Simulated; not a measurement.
Data sheet: TiPbO3 (DFT)

TiPbO3:
```
CELL_PARAMETERS angstrom
      3.92280     0.00000     0.00000
      0.00000     3.92280     0.00000
      0.00000     0.00000     3.92280
ATOMIC_POSITIONS crystal
  Ti 0.50000 0.50000 0.50000
  Pb 0.00000 0.00000 0.00000
  O  0.50000 0.00000 0.50000
  O  0.00000 0.50000 0.50000
  O  0.50000 0.50000 0.00000
```

Space group Pm-3m (No. 221), cubic perovskite; conventional cell a = b = c = 3.923 Å, α = β = γ = 90.00°.

Method: the unnamed program at the HSE06 level (PAW). Geometry: relaxed at this level of theory. Other levels are named where they apply.

**Cell and energy**

* **Volume per atom**: 12.07 Å³
* **Density**: 8.34 g/cm³

**Electronic structure**

- Band gap: 2.72 eV (smallest direct gap 2.73 eV)
- Valence-band maximum: at X
- Conduction-band minimum: at Γ
- Gap with spin–orbit coupling: 2.67 eV (at the special points and the edges found without it)

**Mechanics**

- Bulk modulus (Birch–Murnaghan fit) = 198 GPa
- Pressure derivative B′ = 4.4

**Charges**

* **Bader charges**: Ti +2.43, Pb +1.49, O -1.30 e

Measured values beside these (the calculation is for a static lattice, so differences also hold thermal and zero-point effects unless the basis says static lattice):

| quantity | measured | HSE06 | basis and source |
|---|---|---|---|
| a (Å) | 3.930 | 3.923 | 0 K or low temperature; 0 K; cubic phase extrapolated to 0 K; as given in D. I. Bilc, R. Orlando, R. Shaltaf et al., Physical Review B (2008), arXiv:0805.0753 |

This is a known high-temperature phase of the composition, computed here at zero pressure and temperature. Symmetry was held in the HSE06 relaxation; its stability against distortions is not shown here. No spin polarisation was allowed. The hybrid was solved on a coarse mesh, the path and, where they were found, the r²SCAN edge points; its band edges are the extreme levels among these. Spin–orbit coupling is left out wherever it is not named.

Potentials: the earlier of the program's two PAW sets. The files were generated under PBE; for other functionals the program regenerates the frozen cores, and for LDA and PBEsol the local potential too.
